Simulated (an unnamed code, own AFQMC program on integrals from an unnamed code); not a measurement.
# SiH₃Cl (singlet): quantum Monte Carlo beside coupled cluster at distance Cl1–H2 along a hydrogen transfer = 1.279 Å, cc-pVTZ, part 2 of 2

unnamed code, Gaussian basis, and an in-house AFQMC program on its integrals; all values are calculated; cc-pVTZ, frozen cores. Earlier steps stand in the parts before.

**13. Phaseless AFQMC, single-determinant trial on RHF**

It reads the integrals that the CCSD(T) run on this determinant wrote.

Run with:

```bash
$ afqmc ham --method phaseless --trial hf --walkers 2100 --populations 20 --least-time 40 --time-step 0.005 --steps-per-block 20 --equilibration-blocks 112 --max-blocks 4000 --target-error 0.0011 --factor-cut 1e-05 --seed 6374 --taylor-order 6
```

Standard output:

```text
orbitals 100  electrons 7 7  factors 624 of 635
reference energy -750.10907226 Eh
CCSD correlation -0.36971093 Eh in 14 cycles, weight of the determinant in the CISD state 0.8367
energy of the start -750.109072 Eh
 block  time / (1/Eh)  mean weight  energy / Eh
     1     0.100  1.0012  -750.195361
     2     0.200  1.0032  -750.257786
     3     0.300  1.0022  -750.303594
     4     0.400  1.0021  -750.336039
     5     0.500  1.0024  -750.361164
     6     0.600  1.0020  -750.383861
     7     0.700  1.0013  -750.402465
     8     0.800  1.0016  -750.415811
     9     0.900  1.0006  -750.426045
    10     1.000  1.0010  -750.436069
    11     1.100  1.0005  -750.442269
    21     2.100  0.9996  -750.474358
    31     3.100  1.0003  -750.485000
    41     4.100  1.0000  -750.496640
    51     5.100  1.0002  -750.494364
    61     6.100  0.9993  -750.499449
    71     7.100  0.9999  -750.499474
    81     8.100  1.0005  -750.495891
    91     9.100  0.9996  -750.499013
   101    10.100  1.0007  -750.495988
   111    11.100  0.9993  -750.491411
   121    12.100  0.9992  -750.492572
   131    13.100  0.9998  -750.494531
   141    14.100  1.0005  -750.499462
   151    15.100  1.0004  -750.497861
   161    16.100  0.9999  -750.498333
   171    17.100  1.0003  -750.502688
   181    18.100  0.9998  -750.499963
   191    19.100  1.0002  -750.489321
   201    20.100  1.0005  -750.496723
   211    21.100  1.0003  -750.499524
   221    22.100  1.0006  -750.494901
   231    23.100  1.0003  -750.505940
   241    24.100  0.9999  -750.495881
   251    25.100  1.0002  -750.503759
   261    26.100  0.9998  -750.498065
   271    27.100  1.0003  -750.501453
   281    28.100  1.0008  -750.499572
   291    29.100  0.9998  -750.499701
   301    30.100  0.9994  -750.497522
   311    31.100  0.9996  -750.494816
   321    32.100  1.0000  -750.490517
   331    33.100  0.9997  -750.494795
   341    34.100  1.0000  -750.486177
   351    35.100  0.9997  -750.494457
   361    36.100  1.0007  -750.502464
   371    37.100  0.9996  -750.493979
   381    38.100  1.0002  -750.498710
   391    39.100  1.0010  -750.497690
   401    40.100  1.0001  -750.494303
error from the spread of 20 populations
energy -750.496605 +/- 0.001095 Eh
```

Energy -20422.0530 ± 0.0298 eV. Caveats: constraint bias not in the error.

**14. UHF**

File in.yaml:

```yaml
crystal:
  periodic: [false, false, false]
  atoms:
    - {symbol: Cl, position_ang: [-1.448406, 0.026478, 0.000000]}
    - {symbol: H, position_ang: [-0.169606, 0.026478, 0.000000]}
    - {symbol: Si, position_ang: [1.670594, 0.026478, 0.000000]}
    - {symbol: H, position_ang: [2.282775, -0.847806, 1.090012]}
    - {symbol: H, position_ang: [2.282775, -0.847806, -1.090012]}
basis:
  gaussian: {orbitals: cc-pVTZ}
magnetization: {spin_polarized: true, initial_magnetization: 0}
hamiltonian: {xc: hf}
output: {orbitals: {seedname: orbitals}}
```

Run with:

```bash
$ dft run in.yaml --threads 1 --pin off --events-out ev --progress --plain --max-ram 15360MiB --backend cuda --devices 0, --max-vram 18GiB
```

Standard output:

```text
Functional definition: HF
  name "HF"
  cite "Fock, Z. Phys. 61, 126 (1930) doi:10.1007/BF01340294"
  parent pbe
  exchange = exact_x
  correlation = 0
906 factors; their error is unknown
mean field evaluation 1: about -20410.0596 eV, gradient 9.7e0 eV
mean field evaluation 2: about -20410.8506 eV, gradient 3.8e0 eV
mean field evaluation 4: about -20410.9704 eV, gradient 3.6e-1 eV
mean field evaluation 8: about -20411.5064 eV, gradient 7.2e-1 eV
mean field evaluation 16: about -20411.5840 eV, gradient 5.8e-1 eV
mean field -20411.65062544 eV, -750.1143249712 hartree, gradient 1.1e-5 eV, S^2 0.467555; 1 other end points of the search recorded, 0 dependent functions left out
reference -20411.65062544 eV, -750.1143249712 hartree; 17, 17 occupied and 93, 93 virtual orbitals, 906 factors
Total energy: -20411.65062544 eV, -750.1143249712 hartree
```

Run time: 2.8 s. Hardware: 1 × NVIDIA H100 80GB HBM3 with 1 thread of AMD EPYC 7R13 (Zen 3), shared host; peak host memory 1.6 GiB.

From the report: ⟨S²⟩ of the determinant 0.468 (pure singlet: 0.00).

**15. CCSD(T) on UHF**

in.yaml: that of step 14 with these lines changed.

```diff
@@ -11,3 +11,2 @@
 magnetization: {spin_polarized: true, initial_magnetization: 0}
-hamiltonian: {xc: hf}
-output: {orbitals: {seedname: orbitals}}
+correlation: {method: ccsd_t, electrons: outside_noble_gas, hamiltonian_folder: ham}
```

Launched as before.

Standard output, shortened:

```text
Functional definition: HF
  name "HF"
  cite "Fock, Z. Phys. 61, 126 (1930) doi:10.1007/BF01340294"
  parent pbe
[...]
635 factors; integrals over basis functions are off by at most 1.3e-3 eV
[...]
mean field -20411.65115300 eV, -750.1143443587 hartree, gradient 2.5e-6 eV, S^2 0.467554; 3 other end points of the search recorded, 0 dependent functions left out
determinant -20411.65115300 eV, -750.1143443587 hartree, with singles and doubles -20421.61139726 eV, -750.4803765838 hartree
determinant -20410.02695923 eV, -750.0546563384 hartree, with singles and doubles -20419.96098477 eV, -750.4197250436 hartree
determinant -20411.50769190 eV, -750.1090722605 hartree, with singles and doubles -20421.69557191 eV, -750.4834699452 hartree
10 core orbitals not correlated: weight in the atoms' cores, before any rotation towards them, 1.000 or more for the frozen orbitals, at most 0.000 for the correlated occupied ones
reference -20411.65115300 eV, -750.1143443587 hartree; 7, 7 occupied and 93, 93 virtual orbitals, 635 factors
second order -8.52646469 eV of doubles, -0.00000000 eV of singles
cycle   1  -9.84132130 eV  change   -4.9e-1 eV  update   2.5e-2
[...]
cycle  13  -9.88721862 eV  change   -2.1e-6 eV  update   1.3e-5
perturbative correction -0.38762770 eV, -0.0142450552 hartree
Total energy: -20421.92599932 eV, -750.4919379965 hartree
```

Wall time 8.5 s (1 × NVIDIA H100 80GB HBM3 with 1 thread of AMD EPYC 7R13 (Zen 3), shared host); peak host memory 1.6 GiB.

From the report: ⟨S²⟩ of the determinant 0.468 (pure singlet: 0.00); correlation -10.2748 eV; T1 0.069; largest double amplitude 0.11.

This run also writes the integrals to the folder ham.

**16. CCSDT(Q) on UHF**

in.yaml: that of step 15 with these lines changed.

```diff
@@ -11,2 +11,2 @@
 magnetization: {spin_polarized: true, initial_magnetization: 0}
-correlation: {method: ccsd_t, electrons: outside_noble_gas, hamiltonian_folder: ham}
+correlation: {method: ccsdt_q, electrons: outside_noble_gas}
```

Same command.

Standard output, shortened:

```text
Functional definition: HF
  name "HF"
  cite "Fock, Z. Phys. 61, 126 (1930) doi:10.1007/BF01340294"
  parent pbe
[...]
1343 factors; integrals over basis functions are off by at most 2.3e-7 eV
[...]
mean field -20411.65117579 eV, -750.1143451961 hartree, gradient 2.5e-6 eV, S^2 0.467555; 3 other end points of the search recorded, 0 dependent functions left out
determinant -20411.65117579 eV, -750.1143451961 hartree, with singles and doubles -20421.61202218 eV, -750.4803995493 hartree
determinant -20410.02699003 eV, -750.0546574705 hartree, with singles and doubles -20419.96231904 eV, -750.4197740771 hartree
determinant -20411.50771409 eV, -750.1090730759 hartree, with singles and doubles -20421.69557468 eV, -750.4834700470 hartree
10 core orbitals not correlated: weight in the atoms' cores, before any rotation towards them, 1.000 or more for the frozen orbitals, at most 0.000 for the correlated occupied ones
reference -20411.65117579 eV, -750.1143451961 hartree; 7, 7 occupied and 93, 93 virtual orbitals, 1343 factors
second order -8.52649636 eV of doubles, -0.00000000 eV of singles
cycle   1  -9.34533811 eV  change   -8.2e-1 eV  update   9.1e-2
[...]
cycle  22  -10.33053437 eV  change   -1.6e-9 eV  update   2.7e-7
perturbative correction -0.02231010 eV, -0.0008198811 hartree
Total energy: -20422.00402026 eV, -750.4948052130 hartree
```

It took 68 s on 1 × NVIDIA H100 80GB HBM3 with 1 thread of AMD EPYC 7R13 (Zen 3), shared host; peak host memory 1.6 GiB.

From the report: ⟨S²⟩ of the determinant 0.468 (pure singlet: 0.00); correlation -10.3528 eV; T1 0.083; largest double amplitude 0.15.

**17. Phaseless AFQMC, CISD trial on UHF**

It reads the integrals that the CCSD(T) run on this determinant wrote.

Run with:

```bash
$ afqmc ham --method phaseless --trial cisd --walkers 2100 --populations 20 --least-time 60 --time-step 0.005 --steps-per-block 50 --equilibration-blocks 28 --max-blocks 4000 --target-error 0.00022 --factor-cut 1e-05 --start spin_pure --seed 5640 --release-times 0.24,0.51,0.99,1.62,2.4 --release-step 0.03 --release-every 3 --taylor-order 6
```

Standard output:

```text
orbitals 100  electrons 7 7  factors 624 of 635
reference energy -750.11434436 Eh
CCSD correlation -0.36334853 Eh in 16 cycles, weight of the determinant in the CISD state 0.7340
energy of the start -750.420841 Eh
 block  time / (1/Eh)  mean weight  energy / Eh
     1     0.250  0.9999  -750.445967
     2     0.500  1.0000  -750.463346
     3     0.750  1.0002  -750.473390
     4     1.000  1.0000  -750.479988
     5     1.250  1.0003  -750.484798
     6     1.500  0.9996  -750.488131
     7     1.750  0.9999  -750.488065
     8     2.000  0.9997  -750.488745
     9     2.250  1.0000  -750.490566
    10     2.500  1.0001  -750.493343
    11     2.750  0.9997  -750.492840
    13     3.250  0.9998  -750.492081
    15     3.750  0.9999  -750.493713
    17     4.250  0.9993  -750.493744
    19     4.750  0.9994  -750.493923
    21     5.250  0.9999  -750.494207
    23     5.750  0.9996  -750.496339
    25     6.250  1.0000  -750.495484
    27     6.750  0.9999  -750.495677
    29     7.250  1.0006  -750.493536
    31     7.750  1.0002  -750.495788
    33     8.250  1.0001  -750.495701
    35     8.750  0.9998  -750.495665
    37     9.250  1.0006  -750.494426
    39     9.750  0.9995  -750.492565
    41    10.250  1.0000  -750.493203
    43    10.750  0.9999  -750.491996
    45    11.250  1.0001  -750.491769
    47    11.750  1.0001  -750.491423
    49    12.250  1.0005  -750.493756
    51    12.750  1.0001  -750.493563
    53    13.250  1.0004  -750.492937
    55    13.750  1.0001  -750.492630
    57    14.250  1.0002  -750.491566
    59    14.750  1.0001  -750.494397
    61    15.250  1.0003  -750.492153
    63    15.750  1.0002  -750.493850
    65    16.250  1.0000  -750.492516
    67    16.750  0.9998  -750.494742
    69    17.250  1.0002  -750.494886
    71    17.750  0.9999  -750.494633
    73    18.250  0.9996  -750.494501
    75    18.750  1.0005  -750.495614
    77    19.250  0.9997  -750.493873
    79    19.750  1.0000  -750.491361
    81    20.250  1.0005  -750.493689
    83    20.750  1.0002  -750.491126
    85    21.250  1.0003  -750.493278
    87    21.750  0.9998  -750.495264
    89    22.250  1.0000  -750.495679
    91    22.750  0.9997  -750.495746
    93    23.250  0.9997  -750.493718
    95    23.750  0.9999  -750.497093
    97    24.250  1.0002  -750.495295
error from the spread of 20 populations
released: time / (1/Eh)  energy / Eh  error  mean overlap
  0.24  -750.494363  0.000313  0.9969
  0.51  -750.494563  0.000253  0.9954
  0.99  -750.494881  0.000251  0.9856
  1.62  -750.494455  0.000331  0.9957
  2.40  -750.494733  0.000690  0.9893
energy -750.493945 +/- 0.000394 Eh
```

Energy -20421.9806 ± 0.0107 eV. Caveats: constraint bias not in the error; error above the target.

**18. Phaseless AFQMC, single-determinant trial on UHF**

It reads the integrals that the CCSD(T) run on this determinant wrote.

Run with:

```bash
$ afqmc ham --method phaseless --trial hf --walkers 2100 --populations 20 --least-time 40 --time-step 0.005 --steps-per-block 20 --equilibration-blocks 112 --max-blocks 4000 --target-error 0.0011 --factor-cut 1e-05 --start spin_pure --seed 6374 --taylor-order 6
```

Standard output:

```text
orbitals 100  electrons 7 7  factors 624 of 635
reference energy -750.11434436 Eh
CCSD correlation -0.36334853 Eh in 16 cycles, weight of the determinant in the CISD state 0.7340
energy of the start -750.119908 Eh
 block  time / (1/Eh)  mean weight  energy / Eh
     1     0.100  1.0012  -750.205303
     2     0.200  1.0031  -750.266859
     3     0.300  1.0021  -750.312296
     4     0.400  1.0021  -750.344924
     5     0.500  1.0025  -750.370391
     6     0.600  1.0020  -750.393229
     7     0.700  1.0014  -750.410852
     8     0.800  1.0016  -750.421426
     9     0.900  1.0006  -750.430538
    10     1.000  1.0008  -750.440082
    11     1.100  1.0004  -750.444748
    16     1.600  1.0006  -750.472300
    21     2.100  0.9996  -750.477536
    26     2.600  1.0000  -750.487792
    31     3.100  1.0004  -750.488701
    36     3.600  1.0001  -750.491883
    41     4.100  0.9998  -750.499286
    46     4.600  0.9996  -750.500913
    51     5.100  0.9999  -750.491825
    56     5.600  0.9998  -750.495368
    61     6.100  0.9992  -750.490794
    66     6.600  1.0006  -750.490620
    71     7.100  1.0000  -750.493182
    76     7.600  1.0003  -750.500971
    81     8.100  1.0004  -750.494047
    86     8.600  1.0005  -750.494647
    91     9.100  0.9999  -750.504929
    96     9.600  1.0000  -750.500075
   101    10.100  1.0004  -750.493145
   106    10.600  1.0005  -750.495535
   111    11.100  0.9995  -750.497282
   116    11.600  0.9999  -750.497071
   121    12.100  0.9991  -750.496733
   126    12.600  1.0000  -750.487223
   131    13.100  1.0000  -750.492564
   136    13.600  1.0000  -750.495284
   141    14.100  1.0005  -750.500291
   146    14.600  0.9999  -750.502561
   151    15.100  1.0004  -750.497912
   156    15.600  0.9998  -750.494450
   161    16.100  0.9999  -750.496986
   166    16.600  1.0004  -750.495024
   171    17.100  1.0001  -750.496474
   176    17.600  1.0003  -750.498014
   181    18.100  0.9996  -750.494367
   186    18.600  1.0001  -750.494367
   191    19.100  1.0001  -750.485119
   196    19.600  1.0003  -750.494564
   201    20.100  1.0002  -750.493469
error from the spread of 20 populations
energy -750.494877 +/- 0.001034 Eh
```

Energy -20422.0060 ± 0.0281 eV. Caveats: constraint bias not in the error.

**19. All levels side by side**

On the RHF determinant, counted from CCSDT(Q) (a yardstick, not exact):

```
                                                              level  energy (eV)  from CCSDT(Q) (meV)  statistical error (meV)
                                                                 HF  -20411.5077             +10497.0                                  
                                                                MP2  -20420.3950              +1609.7                                  
                                                               CCSD  -20421.5680               +436.7                                  
                                                            CCSD(T)  -20421.9480                +56.7                                  
                                                           CCSDT(Q)  -20422.0047                  0.0                                  
              Phaseless AFQMC, CISD trial, step 0.005, 2100 walkers  -20421.9866                +18.1                      5.6
Phaseless AFQMC, single-determinant trial, step 0.005, 2100 walkers  -20422.0530                -48.3                     29.8
```

On the UHF determinant, counted from CCSDT(Q) (a yardstick, not exact):

```
                                                              level  energy (eV)  from CCSDT(Q) (meV)  statistical error (meV)
                                                                 HF  -20411.6512             +10352.9                                
                                                                MP2  -20420.1776              +1826.4                                
                                                               CCSD  -20421.5384               +465.6                                
                                                            CCSD(T)  -20421.9260                +78.0                                
                                                           CCSDT(Q)  -20422.0040                  0.0                                
              Phaseless AFQMC, CISD trial, step 0.005, 2100 walkers  -20421.9806                +23.4                     10.7
Phaseless AFQMC, single-determinant trial, step 0.005, 2100 walkers  -20422.0060                 -2.0                     28.1
```

The functionals' totals stand on their own zeros and serve differences with other points: PBE -20438.187 eV; r2SCAN -20445.780 eV; PBE0 -20439.922 eV; B3LYP -20448.702 eV; wB97M-V -20445.981 eV; B2PLYP -20440.542 eV.

**20. Results**

This closing draws on all 2 parts.

| quantity | value |
| --- | --- |
| CCSD(T) on RHF from CCSDT(Q) | +56.7 meV |
| Phaseless AFQMC, CISD trial on RHF from CCSDT(Q) | +18.1 ± 5.6 meV |
| Phaseless AFQMC, single-determinant trial on RHF from CCSDT(Q) | -48.3 ± 29.8 meV |
| CCSD(T) on UHF from CCSDT(Q) | +78.0 meV |
| Phaseless AFQMC, CISD trial on UHF from CCSDT(Q) | +23.4 ± 10.7 meV |
| Phaseless AFQMC, single-determinant trial on UHF from CCSDT(Q) | -2.0 ± 28.1 meV |

In words: On RHF the phaseless walk with the CISD trial lies +18.1 meV from CCSDT(Q), 3 times its error bar. On UHF the phaseless walk with the CISD trial lies +23.4 meV from CCSDT(Q), within three error bars. Error bars are statistical and leave out the constraint, the time step and what remains of the start.
